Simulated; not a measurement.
## Work function of the (100) face of bcc W: levels of theory against measurement

Reference value: 4.65 eV (measured, temperature not stated; as tabulated in Tran et al. (2019), arXiv:1902.07811).

```json
[
 {"level (code)": "LDA", "value (eV)": "4.41", "difference (eV)": "-0.24"},
 {"level (code)": "PBE", "value (eV)": "4.10", "difference (eV)": "-0.55"},
 {"level (code)": "PBEsol", "value (eV)": "4.21", "difference (eV)": "-0.44"}
]
```

The best agreement in this table is that of LDA (-0.24 eV). Farthest off: PBE (-0.55 eV). Every level misses the reference by more than 0.2 eV.

Density-functional levels without +SOC have no spin–orbit coupling. Computed faces are unreconstructed. Each level is taken at its own relaxed cell. The program's density-functional and Hartree–Fock values are scalar-relativistic unless marked +SOC, with PAW data made under PBE.

Differences are worked out from the printed values.

The program is an electronic-structure code.
